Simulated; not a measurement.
# Hydrogen (H2): from a rough start to a minimum

What shape does hydrogen (H2) take? The plan is to relax it, then compute its harmonic vibrations to see whether it is a minimum and to get the zero-point energy and entropy, and look at its orbitals and charge.

Computed with an electronic-structure code, Gaussian basis. Level: RKS PBE0-D4/def2-TZVP.

The runs, in order: relaxation at PBE0-D4/def2-TZVP; harmonic vibrations at the same level; a single point in def2-TZVPP for the fields.

### 1 Where the work starts

SMILES `[H][H]`, 2 atoms, charge 0, spin multiplicity 1.

Atoms are counted from 1 here; the program's logs count them from 0.

Bond lengths: H1–H2 0.777 Å.

Coordinates:

```mol
H2
  3D, bonds by distance, orders not assigned

  2  1  0  0  0  0  0  0  0  0999 V2000
    0.3326   -0.1033    0.1724 H   0  0
   -0.3326    0.1033   -0.1724 H   0  0
  1  2  8  0
M  END
```

The start is a GFN2-xTB geometry.

### 2 Optimising with PBE0-D4/def2-TZVP

File in.yaml:

```yaml
crystal:
  periodic: [false, false, false]
  atoms:
    - {symbol: H, position_ang: [0.332640, -0.103320, 0.172400]}
    - {symbol: H, position_ang: [-0.332640, 0.103320, -0.172400]}
basis:
  gaussian: {orbitals: def2-TZVP}
hamiltonian: {xc: pbe0, dispersion: d4}
relax: {f_tol: 0.005, max_steps: 150}
```

On the command line:

```console
> dft run in.yaml --threads 2 --pin off --events-out ev --progress --plain --max-ram 32768MiB --backend cpu
```

The runs that follow: Harmonic vibrations; Orbitals, density and potential.

Before running them: what should the planned runs give, taken together? Wanted: point group; shift from the start; total energy; dispersion term; dipole moment; wavenumber; zero-point energy; HOMO, LUMO.

As calculated:

| quantity | value |
| --- | --- |
| point group | D∞h |
| steps | 3 |
| shift from the start (rms) | 0.016 Å |
| total energy | -31.7903 eV |
| dispersion term | -2 meV |
| dipole moment | 0.00 D |
| wavenumber | 4415 cm⁻¹ |
| zero-point energy | 6.3 kcal/mol |
| entropy at 298.15 K | 130.4 J/(mol K) |
| HOMO, LUMO | -11.97, 1.98 eV |

**Reading.** The relaxed geometry lies 0.016 Å (rms) from the start; H1–H2 went from 0.777 to 0.746 Å. No mode is imaginary: a true minimum at this level. The stiffest mode, 4415 cm⁻¹, is an H–H stretch. Harmonic hybrid wavenumbers usually lie a few per cent above measured fundamentals. The HOMO lies mostly on H1, H2 about 50 % each and the LUMO on H1, H2 about 50 % each.

**Sources of the measured values.**

H₂ is two protons held by a single σ bond made of one electron pair, and its light nuclei make zero-point motion and isotopic mass matter in almost every measured energy. Coulomb explosion imaging of a supersonic jet gives an equilibrium distance of 1.34 a.u., from a Morse fit to the measured potential [9]. This is unusually short against the accepted value of about 1.4 a.u. and is a poor test of a calculated bond length.

The strength of the bond has been measured very precisely in D₂. Laser spectroscopy of a supersonic beam gives an adiabatic ionization energy of 124745.39374 ± 0.00003 cm⁻¹ between rovibrational ground levels, and a thermochemical cycle then gives D₀ = 36748.36228 ± 0.00003 cm⁻¹ for the centroid of the N = 0 level [5]. The static well depth of D₂ is greater than D₀ by the zero-point energy, roughly 0.19 eV. The static adiabatic ionization energy lies above the measured one by roughly 0.09 eV, because the ion is more weakly bound and has less zero-point energy.

Rotation of H₂ appears in the Raman spectrum of para-enriched gas at about 3 bar and room temperature, with lines at 355 (J = 0→2), 586 (1→3), 812 (2→4) and 1032 cm⁻¹ (3→5) [6]. High in the ground-state well, the v = 11 levels of H₂ with J = 1, 3, 4 and 5 lie at 32937.7554 ± 0.0016, 33186.4791 ± 0.0016, 33380.1025 ± 0.0033 and 33615.5371 ± 0.0018 cm⁻¹ above v = 0, J = 0; they were extracted from two-photon EF–X transitions using known EF level energies [7]. They test the anharmonic part of the potential, not a harmonic frequency.

Electronic excitation weakens the bond. In VUV absorption of D₂, the B state has its v = 0 and v = 1 levels (J = 0) at 90633.47 and 91575.79 cm⁻¹ above the ground level, each ± 0.03 cm⁻¹ [4], a much smaller vibrational spacing than in the ground state. The C ¹Πᵤ⁻ level with v = 0, J = 1 lies at 99424.672 ± 0.006 cm⁻¹, an earlier laser value quoted in [4]. The Q(1) line of the D–X (0,0) band of D₂ is at 113162.66 ± 0.06 cm⁻¹ [8].

Electron energy loss shows broader envelopes. Fits averaged over beam energies of 14–25 keV put the main excitation peak at 12.67 ± 0.02 eV in H₂ and 12.80 ± 0.04 eV in D₂, for gas at about 30 K [2]. A fit with three excitation peaks at 18.6 keV, on gas with 96 % D₂, gives 11.793 ± 0.020, 12.730 ± 0.005 and 14.875 ± 0.011 eV [3]. The two D₂ values near 12.8 eV are not the same quantity: the first is the only excitation peak in its fit, the second is one of three.

The closed shell interacts only weakly with rare gases. At room temperature, the second virial coefficient of the deuteron shielding of dilute D₂, after subtraction of an estimated bulk susceptibility term, is −0.55 ± 0.20 in He, 0.27 ± 0.09 in Ne and −3.78 ± 0.62 ppm mL/mol in Ar [1]. The Ne value is a small difference of two large terms and is opposite in sign to the calculated −0.38 ppm mL/mol, so its sign is not secure.

Sources

[1] "Weak intermolecular interactions in gas-phase NMR" (2011, arXiv:1107.5261)
[2] "Electron scattering on hydrogen and deuterium molecules at 14-25 keV by the "Troitsk nu-mass" experiment" (2016, arXiv:1603.04243)
[3] "Precision measurement of the electron energy-loss function in tritium and deuterium gas for the KATRIN experiment" (2021, arXiv:2105.06930)
[4] "VUV Fourier-transform absorption study of the Lyman and Werner bands in D2" (2012, arXiv:1204.3024)
[5] "Improved Ionization and Dissociation Energies of the Deuterium Molecule" (2022, arXiv:2202.00532)
[6] "Reconversion of Parahydrogen Gas in Surfactant-Coated Glass NMR Tubes" (2023, doi:10.3390/molecules28052329)
[7] "Precision measurements and test of molecular theory in highly excited vibrational states of H2 (v = 11)" (2016, doi:10.1007/s00340-016-6570-1)
[8] "VUV Spectroscopic Study of the D^1\Pi State of Molecular Deuterium" (2013, arXiv:1301.0415)
[9] "Determination of the He-He, Ne-Ne, Ar-Ar, and H$_{2}$ interaction potential by wave function imaging" (2018, arXiv:1802.02787)

From “Infrared spectroscopy of endohedral water in C60”, 2021, arxiv:2102.06389, for molecules in a matrix of H2: vibrational band 179.5 cm⁻¹.

Wall times with 2 atoms in the input: PBE0-D4/def2-TZVPP single point, 0.05 s; PBE0-D4/def2-TZVP relaxation, 0.15 s; PBE0-D4/def2-TZVP vibrational analysis, 0.15 s. They ran on 2 threads (processor not recorded). Each time covers all that its run computed. The program was a development build.
